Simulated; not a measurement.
**CHCl (triplet): single points with varied inputs**

Aim: run CHCl (triplet) under a spread of inputs, and see what each costs and gives.

Computed with an electronic-structure code, Gaussian basis. Level: the settings change from run to run.

**1. The molecule**

The geometry comes from an earlier relaxation with PBE0-D4 in a triple-zeta def2 set; it is a stationary point.

SMILES `[CH]Cl`, 3 atoms, charge 0, spin multiplicity 3.

Atoms are counted from 1 here; the program's logs count them from 0.

Bond lengths: C1–Cl2 1.646 Å, C1–H3 1.083 Å. Angles: Cl2–C1–H3 127.2°.

Geometry (Å):

```xyz
3

C    -0.21976   -0.34541   -0.15527
Cl    1.18221   -0.02335    0.64534
H    -0.96246    0.36876   -0.49007
```

**2. HSE06/x2c-TZVPPall**

Options: coordinates scaled by 0.92, finite nuclei, D4 dispersion.

The input, in.yaml:

```yaml
crystal:
  periodic: [false, false, false]
  atoms:
    - {symbol: C, position_ang: [-0.202177, -0.317776, -0.142849]}
    - {symbol: Cl, position_ang: [1.087637, -0.021484, 0.593712]}
    - {symbol: H, position_ang: [-0.885459, 0.339260, -0.450862]}
basis:
  gaussian: {orbitals: x2c-TZVPPall, nuclear_model: gaussian}
magnetization: {spin_polarized: true, initial_magnetization: 2}
hamiltonian: {xc: {name: HSE06}, dispersion: d4}
output: {forces: true}
```

Command:

```
> dft run in.yaml --threads 2 --pin off --events-out ev --progress --plain --max-ram 20480MiB --backend cpu
```

The program printed:

```text
Functional definition: HSE06
  name "HSE06"
  cite "Heyd, Scuseria & Ernzerhof, J. Chem. Phys. 118, 8207 (2003) doi:10.1063/1.1564060"
  cite "Krukau, Vydrov, Izmaylov & Scuseria, J. Chem. Phys. 125, 224106 (2006) doi:10.1063/1.2404663"
  cite "Heyd & Scuseria, J. Chem. Phys. 120, 7274 (2004) doi:10.1063/1.1668634"
  cite "Ernzerhof & Perdew, J. Chem. Phys. 109, 3313 (1998) doi:10.1063/1.476928"
  cite "Perdew, Burke & Ernzerhof, Phys. Rev. Lett. 77, 3865 (1996) doi:10.1103/PhysRevLett.77.3865"
  parent pbe
  parameter a = 0.25
  parameter omega = 0.11/bohr
  # The whole range is PBE's own exchange, as in plane waves. The composition of these papers is wPBEh.
  exchange = pbe_x - a*pbe_x_sr(omega) + a*exact_x_sr(omega)
  correlation = pbe_c
543 factors; their error is unknown
38 factors; integrals over basis functions are off by at most 2.0e-6 eV
mean field evaluation 1: about -13599.3429 eV, gradient 3.5e1 eV
mean field evaluation 2: about -13591.7615 eV, gradient 5.2e1 eV
mean field evaluation 4: about -13605.6886 eV, gradient 1.8e0 eV
mean field evaluation 8: about -13605.7046 eV, gradient 3.2e-2 eV
mean field evaluation 16: about -13605.7398 eV, gradient 1.5e-5 eV
mean field -13605.73979423 eV, -500.0017151364 hartree, gradient 1.5e-5 eV, S^2 2.008845; 0 other end points of the search recorded, 0 dependent functions left out
the calculation of the forces begins
reference -13605.73981943 eV, -500.0017160625 hartree; 13, 11 occupied and 74, 76 virtual orbitals, 543 factors
Total energy: -13605.76220403 eV, -500.0025386813 hartree
Relativity: scalar
Atom 0 at    -0.202177    -0.317776    -0.142849 Å, force    -1.984702    -3.202250    -1.410656 eV/Å
Atom 1 at     1.087637    -0.021484     0.593712 Å, force     4.806828     0.890999     2.723461 eV/Å
Atom 2 at    -0.885459     0.339260    -0.450862 Å, force    -2.822126     2.311252    -1.312805 eV/Å
Dipole moment:    -0.004073     0.152392     0.013154 e Å
```

Run time: 1.1 s. Hardware: 2 threads of AMD EPYC 7R13, shared host.

Largest force 5.596 eV/Å, dipole 0.73 D, ⟨S²⟩ 2.009.

**3. B2GP-PLYP/def2-TZVP**

This run has atoms shaken by 0.03 Å.

The input, in.yaml:

```yaml
crystal:
  periodic: [false, false, false]
  atoms:
    - {symbol: C, position_ang: [-0.207991, -0.294828, -0.148918]}
    - {symbol: Cl, position_ang: [1.214594, -0.024144, 0.661270]}
    - {symbol: H, position_ang: [-0.935040, 0.323550, -0.469870]}
basis:
  gaussian: {orbitals: def2-TZVP}
magnetization: {spin_polarized: true, initial_magnetization: 2}
hamiltonian: {xc: {name: B2GP-PLYP}}
```

Same command.

The program printed:

```text
Functional definition: B2GP-PLYP
  name "B2GP-PLYP"
  cite "Karton, Tarnopolsky, Lamère, Schatz & Martin, J. Phys. Chem. A 112, 12868 (2008) doi:10.1021/jp801805p"
  cite "Becke, Phys. Rev. A 38, 3098 (1988) doi:10.1103/PhysRevA.38.3098"
  cite "Lee, Yang & Parr, Phys. Rev. B 37, 785 (1988) doi:10.1103/PhysRevB.37.785"
  parameter a = 0.65
  parameter c = 0.36
  exchange = (1 - a)*b88_x + a*exact_x
  correlation = (1 - c)*lyp_c + c*(mp2_os + mp2_ss)
461 factors; integrals over basis functions are off by at most 1.1e-3 eV
mean field evaluation 1: about -13561.3552 eV, gradient 1.5e1 eV
mean field evaluation 2: about -13561.4587 eV, gradient 1.5e1 eV
mean field evaluation 4: about -13563.1388 eV, gradient 2.3e0 eV
mean field evaluation 8: about -13563.2417 eV, gradient 3.4e-1 eV
mean field evaluation 16: about -13563.2445 eV, gradient 1.3e-3 eV
mean field -13563.24445758 eV, -498.4400403188 hartree, gradient 3.1e-6 eV, S^2 2.014764; 0 other end points of the search recorded, 0 dependent functions left out
6 core orbitals not correlated: weight in the atoms' cores, before any rotation towards them, 1.000 or more for the frozen orbitals, at most 0.000 for the correlated occupied ones
reference -13563.24454669 eV, -498.4400435934 hartree; 7, 5 occupied and 61, 63 virtual orbitals, 461 factors
second order -9.29161807 eV of doubles, -0.00000000 eV of singles
Total energy: -13566.58952919 eV, -498.5629694331 hartree
```

It took 1 s on 2 threads of AMD EPYC 7R13, shared host.

⟨S²⟩ 2.015.

**4. r2SCAN0/def2-mTZVPP**

This run has atoms shaken by 0.08 Å, D4 dispersion, the search for lower states set to light.

The input, in.yaml:

```yaml
crystal:
  periodic: [false, false, false]
  atoms:
    - {symbol: C, position_ang: [-0.281104, -0.381470, -0.226511]}
    - {symbol: Cl, position_ang: [1.242136, -0.003359, 0.798629]}
    - {symbol: H, position_ang: [-1.000235, 0.343549, -0.457167]}
basis:
  gaussian: {orbitals: def2-mTZVPP}
magnetization: {spin_polarized: true, initial_magnetization: 2}
hamiltonian: {xc: {name: r2SCAN0}, dispersion: d4}
scf: {lower_state_search: light}
output: {forces: true}
```

Launched as before.

The program printed:

```text
Functional definition: r2SCAN0
  name "r2SCAN0"
  cite "Bursch, Neugebauer, Ehlert & Grimme, J. Chem. Phys. 156, 134105 (2022) doi:10.1063/5.0086040"
  cite "Furness, Kaplan, Ning, Perdew & Sun, J. Phys. Chem. Lett. 11, 8208 (2020) doi:10.1021/acs.jpclett.0c02405"
  cite "Furness, Kaplan, Ning, Perdew & Sun, J. Phys. Chem. Lett. 11, 9248 (2020) doi:10.1021/acs.jpclett.0c03077"
  parent r2scan
  parameter a = 0.25
  parameter k0 = 0.174
  parameter k1 = 0.065
  parameter a1 = 4.9479
  exchange = (1 - a)*r2scan_x(k0 = k0, k1 = k1, a1 = a1) + a*exact_x
  correlation = r2scan_c
465 factors; integrals over basis functions are off by at most 6.2e-4 eV
mean field evaluation 1: about -13568.5154 eV, gradient 1.7e1 eV
mean field evaluation 2: about -13567.4721 eV, gradient 2.3e1 eV
mean field evaluation 4: about -13570.6461 eV, gradient 1.1e0 eV
mean field evaluation 8: about -13570.6651 eV, gradient 4.8e-2 eV
mean field evaluation 16: about -13570.6652 eV, gradient 1.3e-4 eV
mean field -13570.66518995 eV, -498.7127472032 hartree, gradient 2.9e-5 eV, S^2 2.011135; 0 other end points of the search recorded, 0 dependent functions left out
the calculation of the forces begins
reference -13570.66519644 eV, -498.7127474418 hartree; 13, 11 occupied and 38, 40 virtual orbitals, 465 factors
Total energy: -13570.67265992 eV, -498.7130217197 hartree
Atom 0 at    -0.281104    -0.381470    -0.226511 Å, force     3.760086    -0.334075     2.175190 eV/Å
Atom 1 at     1.242136    -0.003359     0.798629 Å, force    -2.815411    -0.673038    -1.887529 eV/Å
Atom 2 at    -1.000235     0.343549    -0.457167 Å, force    -0.944675     1.007113    -0.287661 eV/Å
Dipole moment:    -0.250547     0.102400    -0.122472 e Å
```

Run time: 1.3 s. Hardware: 2 threads of AMD EPYC 7R13, shared host.

Largest force 4.357 eV/Å, dipole 1.43 D, ⟨S²⟩ 2.011.

**5. CCSD(T)/def2-TZVP**

This run has density fitting with cc-pVTZ-jkfit, correlated electrons set to all, high accuracy.

The input, in.yaml:

```yaml
crystal:
  periodic: [false, false, false]
  atoms:
    - {symbol: C, position_ang: [-0.219758, -0.345408, -0.155271]}
    - {symbol: Cl, position_ang: [1.182214, -0.023352, 0.645339]}
    - {symbol: H, position_ang: [-0.962456, 0.368761, -0.490068]}
basis:
  gaussian: {orbitals: def2-TZVP, fitting: {mean_field: cc-pVTZ-jkfit}}
magnetization: {spin_polarized: true, initial_magnetization: 2}
hamiltonian: {xc: {name: HF}}
correlation: {method: ccsd_t, electrons: all}
accuracy: high
```

Launched as before.

The program printed:

```text
Functional definition: HF
  name "HF"
  cite "Fock, Z. Phys. 61, 126 (1930) doi:10.1007/BF01340294"
  parent pbe
  exchange = exact_x
  correlation = 0
230 factors; integrals over basis functions are off by at most 4.0e-1 eV
mean field evaluation 1: about -13546.1721 eV, gradient 1.1e1 eV
mean field evaluation 2: about -13547.2996 eV, gradient 5.7e0 eV
mean field evaluation 4: about -13547.7366 eV, gradient 1.2e0 eV
mean field evaluation 8: about -13547.7730 eV, gradient 3.8e-8 eV
mean field -13547.77301444 eV, -497.8714752705 hartree, gradient 3.8e-8 eV, S^2 2.022938; 0 other end points of the search recorded, 0 dependent functions left out
reference -13547.77301444 eV, -497.8714752705 hartree; 13, 11 occupied and 61, 63 virtual orbitals, 230 factors
second order -11.16299125 eV of doubles, -0.00000000 eV of singles
cycle   1  -11.67811688 eV  change   -5.2e-1 eV  update   6.7e-2
cycle   2  -11.94026067 eV  change   -2.6e-1 eV  update   2.4e-2
cycle   3  -11.99841171 eV  change   -5.8e-2 eV  update   1.6e-2
cycle   4  -11.99294959 eV  change    5.5e-3 eV  update   7.4e-3
cycle   5  -11.99554969 eV  change   -2.6e-3 eV  update   2.8e-3
cycle   6  -11.99622290 eV  change   -6.7e-4 eV  update   9.8e-4
cycle   7  -11.99607205 eV  change    1.5e-4 eV  update   3.5e-4
cycle   8  -11.99612893 eV  change   -5.7e-5 eV  update   1.3e-4
cycle   9  -11.99610670 eV  change    2.2e-5 eV  update   5.7e-5
cycle  10  -11.99610662 eV  change    7.8e-8 eV  update   2.0e-5
cycle  11  -11.99611296 eV  change   -6.3e-6 eV  update   8.4e-6
cycle  12  -11.99610895 eV  change    4.0e-6 eV  update   2.5e-6
cycle  13  -11.99610842 eV  change    5.3e-7 eV  update   9.0e-7
cycle  14  -11.99610791 eV  change    5.1e-7 eV  update   3.1e-7
cycle  15  -11.99610787 eV  change    3.6e-8 eV  update   1.2e-7
cycle  16  -11.99610787 eV  change    6.6e-9 eV  update   6.0e-8
cycle  17  -11.99610786 eV  change    5.6e-9 eV  update   3.3e-8
cycle  18  -11.99610785 eV  change    1.2e-8 eV  update   2.0e-8
cycle  19  -11.99610783 eV  change    1.6e-8 eV  update   6.3e-8
cycle  20  -11.99610783 eV  change    7.3e-9 eV  update   1.7e-8
cycle  21  -11.99610783 eV  change  -7.0e-10 eV  update   4.7e-9
cycle  22  -11.99610783 eV  change    1.0e-9 eV  update   1.9e-9
perturbative correction -0.39916337 eV, -0.0146689833 hartree
Total energy: -13560.16828564 eV, -498.3269930852 hartree
```

Wall time 6 s (2 threads of AMD EPYC 7R13, shared host); peak memory 0.43 GiB.

⟨S²⟩ 2.023, T1 0.015.

**6. LC-wPBE/def2-mTZVP**

Options: relativity set to scalar.

The input, in.yaml:

```yaml
crystal:
  periodic: [false, false, false]
  atoms:
    - {symbol: C, position_ang: [-0.219758, -0.345408, -0.155271]}
    - {symbol: Cl, position_ang: [1.182214, -0.023352, 0.645339]}
    - {symbol: H, position_ang: [-0.962456, 0.368761, -0.490068]}
basis:
  gaussian: {orbitals: def2-mTZVP}
magnetization: {spin_polarized: true, initial_magnetization: 2}
hamiltonian: {xc: {name: LC-wPBE}, pseudopotentials: {relativity: scalar}}
output: {forces: true}
```

The command is unchanged.

The program printed:

```text
Functional definition: LC-wPBE
  name "LC-wPBE"
  cite "Vydrov & Scuseria, J. Chem. Phys. 125, 234109 (2006) doi:10.1063/1.2409292"
  cite "Heyd & Scuseria, J. Chem. Phys. 120, 7274 (2004) doi:10.1063/1.1668634"
  cite "Ernzerhof & Perdew, J. Chem. Phys. 109, 3313 (1998) doi:10.1063/1.476928"
  cite "Perdew, Burke & Ernzerhof, Phys. Rev. Lett. 77, 3865 (1996) doi:10.1103/PhysRevLett.77.3865"
  parent pbe
  parameter omega = 0.4/bohr
  exchange = pbe_x_sr(omega) + exact_x_lr(omega)
  correlation = pbe_c
457 factors; their error is unknown
134 factors; integrals over basis functions are off by at most 2.7e-5 eV
mean field evaluation 1: about -13601.4586 eV, gradient 1.3e1 eV
mean field evaluation 2: about -13602.1677 eV, gradient 1.0e1 eV
mean field evaluation 4: about -13602.7178 eV, gradient 8.9e-1 eV
mean field evaluation 8: about -13602.7270 eV, gradient 2.8e-2 eV
mean field evaluation 16: about -13602.7270 eV, gradient 6.5e-5 eV
mean field -13602.72697285 eV, -499.8909959927 hartree, gradient 6.5e-5 eV, S^2 2.007325; 0 other end points of the search recorded, 0 dependent functions left out
the calculation of the forces begins
reference -13602.72697286 eV, -499.8909959929 hartree; 13, 11 occupied and 31, 33 virtual orbitals, 457 factors
Total energy: -13602.72697286 eV, -499.8909959929 hartree
Relativity: scalar
Atom 0 at    -0.219758    -0.345408    -0.155271 Å, force    -0.502781    -0.037826    -0.279276 eV/Å
Atom 1 at     1.182214    -0.023352     0.645339 Å, force     0.453722     0.097566     0.258430 eV/Å
Atom 2 at    -0.962456     0.368761    -0.490068 Å, force     0.049059    -0.059740     0.020846 eV/Å
Dipole moment:    -0.107011     0.154256    -0.043054 e Å
```

Run time: 0.6 s. Hardware: 2 threads of AMD EPYC 7R13, shared host.

Largest force 0.576 eV/Å, dipole 0.93 D, ⟨S²⟩ 2.007.

(Part 1 of 2 ends here.)
